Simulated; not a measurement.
# (MeMg-mu-H)2 (C2H8Mg2): a spread of methods and bases

How do the results and run time of (MeMg-mu-H)2 (C2H8Mg2) respond when the settings are drawn wide?

Program: an electronic-structure code, Gaussian basis. Level of theory: the settings change from run to run. These are calculated values, not measurements.

### Step 1. The relaxed structure

The structure was relaxed beforehand with B3LYP-D4/def2-SVP.

12 atoms, charge 0, spin multiplicity 1.

Atoms are counted from 1 here; the program's logs count them from 0.

Angles: C2–Mg1–H3 137.9°, C2–Mg1–Mg4 179.3°, C2–Mg1–H6 138.2°, H3–Mg1–Mg4 41.9°, H3–Mg1–H6 83.9°, Mg4–Mg1–H6 41.9°, Mg1–C2–H7 112.0°, Mg1–C2–H8 112.2°, Mg1–C2–H9 111.5°, H7–C2–H8 107.2°, H7–C2–H9 106.7°, H8–C2–H9 106.8°, Mg1–H3–Mg4 96.1°, Mg1–Mg4–H3 41.9°, Mg1–Mg4–C5 179.3°, Mg1–Mg4–H6 41.9°, H3–Mg4–C5 137.9°, H3–Mg4–H6 83.9° and more.

Geometry (Å):

```mol
C2H8Mg2
  3D, bonds by distance, orders not assigned

 12 13  0  0  0  0  0  0  0  0999 V2000
   -0.1750   -1.3573   -0.2997 Mg  0  0
   -0.4860   -3.3831   -0.7201 C   0  0
    0.3744   -0.3000    1.1588 H   0  0
    0.2114    1.3568    0.2779 Mg  0  0
    0.4778    3.3838    0.7224 C   0  0
   -0.3298    0.2988   -1.1833 H   0  0
    0.2815   -4.0256   -0.2534 H   0  0
   -0.4714   -3.5906   -1.8043 H   0  0
   -1.4639   -3.7308   -0.3406 H   0  0
    0.5292    4.0070   -0.1874 H   0  0
   -0.3534    3.7775    1.3349 H   0  0
    1.4051    3.5635    1.2947 H   0  0
  1  2  8  0
  1  3  8  0
  1  4  8  0
  1  6  8  0
  2  7  8  0
  2  8  8  0
  2  9  8  0
  3  4  8  0
  4  5  8  0
  4  6  8  0
  5 10  8  0
  5 11  8  0
  5 12  8  0
M  END
```

### Step 2. B97M-V/6-31G*

Set apart from the defaults: multiplicity 3, the search for lower states set to off.

The input, in.yaml:

```yaml
crystal:
  periodic: [false, false, false]
  atoms:
    - {symbol: Mg, position_ang: [-0.174973, -1.357306, -0.299683]}
    - {symbol: C, position_ang: [-0.485977, -3.383102, -0.720055]}
    - {symbol: H, position_ang: [0.374449, -0.299982, 1.158837]}
    - {symbol: Mg, position_ang: [0.211430, 1.356765, 0.277884]}
    - {symbol: C, position_ang: [0.477849, 3.383760, 0.722411]}
    - {symbol: H, position_ang: [-0.329800, 0.298846, -1.183292]}
    - {symbol: H, position_ang: [0.281485, -4.025632, -0.253435]}
    - {symbol: H, position_ang: [-0.471444, -3.590621, -1.804335]}
    - {symbol: H, position_ang: [-1.463938, -3.730807, -0.340610]}
    - {symbol: H, position_ang: [0.529176, 4.007026, -0.187383]}
    - {symbol: H, position_ang: [-0.353401, 3.777545, 1.334921]}
    - {symbol: H, position_ang: [1.405145, 3.563518, 1.294740]}
basis:
  gaussian: {orbitals: "6-31G*"}
magnetization: {spin_polarized: true, initial_magnetization: 2}
hamiltonian: {xc: {name: B97M-V}}
scf: {lower_state_search: off}
```

Started as:

```sh
$ dft run in.yaml --threads 4 --pin off --events-out ev --progress --plain --max-ram 3916MiB
```

Log, shortened:

```text
Functional definition: B97M-V
  name "B97M-V"
  cite "Mardirossian & Head-Gordon, J. Chem. Phys. 142, 074111 (2015) doi:10.1063/1.4907719"
  cite "Becke, J. Chem. Phys. 107, 8554 (1997) doi:10.1063/1.475007"
  cite "Vydrov & Van Voorhis, J. Chem. Phys. 133, 244103 (2010) doi:10.1063/1.3521275"
  # Of w^i u^j: cxij and so on, Table III.
[...]
  gx(w, u) = cx00 + cx01*u + cx02*u^2 + (cx10 + cx11*u)*w
  gss(w, u) = css00 + css02*u^2 + css10*w + (css32*w^3 + css42*w^4)*u^2
  gos(w, u) = cos00 + cos01*u + cos03*u^3 + cos10*w + cos32*w^3*u^2
[...]
      + integral(e_c_pw_mod_opposite_spin*gos(b97_w_opposite, b97_u_opposite)) + vv10(b, c)
[...]
1114 factors; their error is unknown
[...]
mean field -13086.09369255 eV, -480.9050731283 hartree, gradient 6.2e-6 eV, S^2 2.004791; 0 other end points of the search recorded, 0 dependent functions left out
reference -13086.09379381 eV, -480.9050768497 hartree; 23, 21 occupied and 61, 63 virtual orbitals, 1114 factors
Total energy: -13086.09379381 eV, -480.9050768497 hartree
Checks for a lower state left out: stability, starts, cluster_reference, orbital_swaps, neighbouring_geometries, increment
```

Run time: 4.4 s. Hardware: 4 threads of Arm Neoverse V2, shared host.

⟨S²⟩ 2.005.

### Step 3. B3LYP/aug-cc-pVDZ

Set apart from the defaults: atoms shaken by 0.15 Å, D3(BJ) with three-body dispersion.

The input, in.yaml:

```yaml
crystal:
  periodic: [false, false, false]
  atoms:
    - {symbol: Mg, position_ang: [-0.286402, -1.380076, -0.097953]}
    - {symbol: C, position_ang: [-0.661618, -3.262148, -0.776567]}
    - {symbol: H, position_ang: [0.392951, -0.063718, 1.480330]}
    - {symbol: Mg, position_ang: [0.038775, 1.447722, 0.274497]}
    - {symbol: C, position_ang: [0.444604, 3.372014, 0.732842]}
    - {symbol: H, position_ang: [-0.449478, 0.247609, -1.181381]}
    - {symbol: H, position_ang: [0.214581, -4.007970, -0.384916]}
    - {symbol: H, position_ang: [-0.398988, -3.646363, -1.761927]}
    - {symbol: H, position_ang: [-1.405459, -4.007725, 0.016638]}
    - {symbol: H, position_ang: [0.557409, 3.879929, -0.353995]}
    - {symbol: H, position_ang: [0.011952, 3.489206, 1.336978]}
    - {symbol: H, position_ang: [1.414690, 3.620895, 1.444738]}
basis:
  gaussian: {orbitals: aug-cc-pVDZ}
hamiltonian: {xc: {name: B3LYP}, dispersion: d3bjatm}
scf: {omitted_lower_state_checks: [starts]}
output: {forces: true}
```

Same command.

Log, shortened:

```text
Functional definition: B3LYP
  name "B3LYP"
  cite "Stephens, Devlin, Chabalowski & Frisch, J. Phys. Chem. 98, 11623 (1994) doi:10.1021/j100096a001"
  cite "Becke, Phys. Rev. A 38, 3098 (1988) doi:10.1103/PhysRevA.38.3098"
  cite "Lee, Yang & Parr, Phys. Rev. B 37, 785 (1988) doi:10.1103/PhysRevB.37.785"
  cite "Vosko, Wilk & Nusair, Can. J. Phys. 58, 1200 (1980) doi:10.1139/p80-159"
[...]
1671 factors; integrals over basis functions are off by at most 7.8e-4 eV
[...]
mean field -13087.74276090 eV, -480.9656752725 hartree, gradient 3.4e-5 eV, S^2 0.000000; 0 other end points of the search recorded, 0 dependent functions left out
[...]
reference -13087.74320356 eV, -480.9656915398 hartree; 22, 22 occupied and 150, 150 virtual orbitals, 1671 factors
Total energy: -13088.10205367 eV, -480.9788790382 hartree
[...]
Atom 3 at     0.038775     1.447722     0.274497 Å, force     0.435947    -1.297067    -0.019253 eV/Å
Atom 4 at     0.444604     3.372014     0.732842 Å, force    23.841946    -4.708473   -27.261789 eV/Å
Atom 5 at    -0.449478     0.247609    -1.181381 Å, force     0.057699     0.039993     0.571116 eV/Å
Atom 6 at     0.214581    -4.007970    -0.384916 Å, force    -0.573773     1.890640     0.092625 eV/Å
Atom 7 at    -0.398988    -3.646363    -1.761927 Å, force    -1.475785     0.027109    -0.884783 eV/Å
Atom 8 at    -1.405459    -4.007725     0.016638 Å, force     1.102842     2.092206    -2.993859 eV/Å
Atom 9 at     0.557409     3.879929    -0.353995 Å, force    -0.835038    -0.285372     3.148381 eV/Å
Atom 10 at     0.011952     3.489206     1.336978 Å, force   -22.255428     6.966080    26.477678 eV/Å
Atom 11 at     1.414690     3.620895     1.444738 Å, force    -1.008774    -0.913683    -2.379688 eV/Å
Dipole moment:    -0.097773    -0.065380     0.024475 e Å
Checks for a lower state left out: starts
```

It took 3.9 s on 4 threads of Arm Neoverse V2, shared host.

Largest force 36.521 eV/Å, dipole 0.58 D.

### Step 4. wB97X/STO-3G

Set apart from the defaults: atoms shaken by 0.08 Å.

The input, in.yaml:

```yaml
crystal:
  periodic: [false, false, false]
  atoms:
    - {symbol: Mg, position_ang: [-0.235719, -1.307262, -0.270964]}
    - {symbol: C, position_ang: [-0.560092, -3.433445, -0.696394]}
    - {symbol: H, position_ang: [0.317272, -0.309407, 1.210760]}
    - {symbol: Mg, position_ang: [0.232805, 1.380473, 0.212138]}
    - {symbol: C, position_ang: [0.441045, 3.420006, 0.855848]}
    - {symbol: H, position_ang: [-0.183849, 0.419995, -1.225236]}
    - {symbol: H, position_ang: [0.349380, -4.010192, -0.229222]}
    - {symbol: H, position_ang: [-0.541122, -3.615817, -1.892031]}
    - {symbol: H, position_ang: [-1.456199, -3.781008, -0.502203]}
    - {symbol: H, position_ang: [0.438744, 3.919571, -0.071138]}
    - {symbol: H, position_ang: [-0.443184, 3.671187, 1.345906]}
    - {symbol: H, position_ang: [1.466443, 3.478201, 1.162045]}
basis:
  gaussian: {orbitals: STO-3G}
hamiltonian: {xc: {name: wB97X}}
scf: {omitted_lower_state_checks: [starts]}
output: {forces: true}
```

The command is unchanged.

Log, shortened:

```text
Functional definition: wB97X
  name "wB97X"
  cite "Chai & Head-Gordon, J. Chem. Phys. 128, 084106 (2008) doi:10.1063/1.2834918"
  cite "Becke, J. Chem. Phys. 107, 8554 (1997) doi:10.1063/1.475007"
[...]
  # The coefficients of nought are those of the uniform gas.
[...]
      + exact_x_lr(omega)
[...]
      + integral(e_c_pw_opposite_spin*poly(b97_u_opposite, 1, cos1, cos2, cos3, cos4))
[...]
403 factors; integrals over basis functions are off by at most 6.7e-4 eV
194 factors; integrals over basis functions are off by at most 6.0e-6 eV
[...]
mean field -12928.37207601 eV, -475.1089106280 hartree, gradient 6.2e-5 eV, S^2 0.000000; 0 other end points of the search recorded, 0 dependent functions left out
[...]
reference -12928.37205045 eV, -475.1089096889 hartree; 22, 22 occupied and 14, 14 virtual orbitals, 403 factors
Total energy: -12928.37205045 eV, -475.1089096889 hartree
[...]
Atom 3 at     0.232805     1.380473     0.212138 Å, force    -0.113103    -0.060997     0.687959 eV/Å
Atom 4 at     0.441045     3.420006     0.855848 Å, force     0.870129    -5.432949    -3.533670 eV/Å
Atom 5 at    -0.183849     0.419995    -1.225236 Å, force     0.076223    -0.659596     1.200521 eV/Å
Atom 6 at     0.349380    -4.010192    -0.229222 Å, force    -2.595144     0.768270    -1.019778 eV/Å
Atom 7 at    -0.541122    -3.615817    -1.892031 Å, force     0.643932     0.606284     3.288531 eV/Å
Atom 8 at    -1.456199    -3.781008    -0.502203 Å, force    -5.540535    -2.622737     2.496227 eV/Å
Atom 9 at     0.438744     3.919571    -0.071138 Å, force    -0.261443     1.156733    -1.601781 eV/Å
Atom 10 at    -0.443184     3.671187     1.345906 Å, force    -0.846444     1.098778     2.331820 eV/Å
Atom 11 at     1.466443     3.478201     1.162045 Å, force     0.071117     0.733530     1.916655 eV/Å
Dipole moment:    -0.014636     0.012658    -0.117853 e Å
Checks for a lower state left out: starts
```

It took 1.5 s on 4 threads of Arm Neoverse V2, shared host.

Largest force 10.104 eV/Å, dipole 0.57 D.

### Step 5. B3LYP/aug-cc-pVDZ

Options: the search for lower states set to full.

The input, in.yaml:

```yaml
crystal:
  periodic: [false, false, false]
  atoms:
    - {symbol: Mg, position_ang: [-0.174973, -1.357306, -0.299683]}
    - {symbol: C, position_ang: [-0.485977, -3.383102, -0.720055]}
    - {symbol: H, position_ang: [0.374449, -0.299982, 1.158837]}
    - {symbol: Mg, position_ang: [0.211430, 1.356765, 0.277884]}
    - {symbol: C, position_ang: [0.477849, 3.383760, 0.722411]}
    - {symbol: H, position_ang: [-0.329800, 0.298846, -1.183292]}
    - {symbol: H, position_ang: [0.281485, -4.025632, -0.253435]}
    - {symbol: H, position_ang: [-0.471444, -3.590621, -1.804335]}
    - {symbol: H, position_ang: [-1.463938, -3.730807, -0.340610]}
    - {symbol: H, position_ang: [0.529176, 4.007026, -0.187383]}
    - {symbol: H, position_ang: [-0.353401, 3.777545, 1.334921]}
    - {symbol: H, position_ang: [1.405145, 3.563518, 1.294740]}
basis:
  gaussian: {orbitals: aug-cc-pVDZ}
hamiltonian: {xc: {name: B3LYP}}
scf: {lower_state_search: full}
output: {forces: true}
```

Launched as before.

Log, shortened:

```text
Functional definition: B3LYP
  name "B3LYP"
  cite "Stephens, Devlin, Chabalowski & Frisch, J. Phys. Chem. 98, 11623 (1994) doi:10.1021/j100096a001"
  cite "Becke, Phys. Rev. A 38, 3098 (1988) doi:10.1103/PhysRevA.38.3098"
  cite "Lee, Yang & Parr, Phys. Rev. B 37, 785 (1988) doi:10.1103/PhysRevB.37.785"
  cite "Vosko, Wilk & Nusair, Can. J. Phys. 58, 1200 (1980) doi:10.1139/p80-159"
[...]
1670 factors; integrals over basis functions are off by at most 1.1e-3 eV
[...]
mean field -13094.66919721 eV, -481.2202171118 hartree, gradient 3.6e-5 eV, S^2 0.000000; 1 other end points of the search recorded, 0 dependent functions left out
[...]
reference -13094.66961582 eV, -481.2202324953 hartree; 22, 22 occupied and 150, 150 virtual orbitals, 1670 factors
Total energy: -13094.66961582 eV, -481.2202324953 hartree
[...]
Atom 2 at     0.374449    -0.299982     1.158837 Å, force     0.014160    -0.012972     0.050993 eV/Å
Atom 3 at     0.211430     1.356765     0.277884 Å, force    -0.005277    -0.029406    -0.005127 eV/Å
Atom 4 at     0.477849     3.383760     0.722411 Å, force     0.011068     0.091619     0.022822 eV/Å
Atom 5 at    -0.329800     0.298846    -1.183292 Å, force    -0.016486     0.013204    -0.050664 eV/Å
Atom 6 at     0.281485    -4.025632    -0.253435 Å, force    -0.049426     0.044827    -0.032549 eV/Å
Atom 7 at    -0.471444    -3.590621    -1.804335 Å, force     0.001104     0.015350     0.072361 eV/Å
Atom 8 at    -1.463938    -3.730807    -0.340610 Å, force     0.065141     0.026417    -0.024991 eV/Å
Atom 9 at     0.529176     4.007026    -0.187383 Å, force    -0.002022    -0.043419     0.059781 eV/Å
Atom 10 at    -0.353401     3.777545     1.334921 Å, force     0.054428    -0.028726    -0.041965 eV/Å
Atom 11 at     1.405145     3.563518     1.294740 Å, force    -0.060618    -0.013807    -0.040490 eV/Å
Dipole moment:     0.010915    -0.000410    -0.005389 e Å
```

Wall time 5.5 s (4 threads of Arm Neoverse V2, shared host).

Largest force 0.095 eV/Å, dipole 0.06 D.

### Step 6. All runs side by side

```csv
level,charge,multiplicity,geometry,functions,energy (eV),time
B97M-V/6-31G*,0,3,relaxed,84,-13086.094,4.4 s
B3LYP/aug-cc-pVDZ,0,1,shaken,172,-13088.102,3.9 s
wB97X/STO-3G,0,1,shaken,36,-12928.372,1.5 s
B3LYP/aug-cc-pVDZ,0,1,relaxed,172,-13094.670,5.5 s
```

### Step 7. Outcome

| quantity | value |
| --- | --- |
| runs | 4 |
| quickest | wB97X/STO-3G, 1.5 s |
| slowest | B3LYP/aug-cc-pVDZ, 5.5 s |

The runs differ in state or geometry as well as level, so their energies can't be set against each other. B3LYP/aug-cc-pVDZ took 4 times as long as wB97X/STO-3G. The jobs differ in tasks and options as well as level. At the B3LYP-D4/def2-SVP geometry and in the same state, the sound runs without point charges leave forces up to 0.10 eV/Å (B3LYP/aug-cc-pVDZ), against 36.5 eV/Å where the atoms were moved.
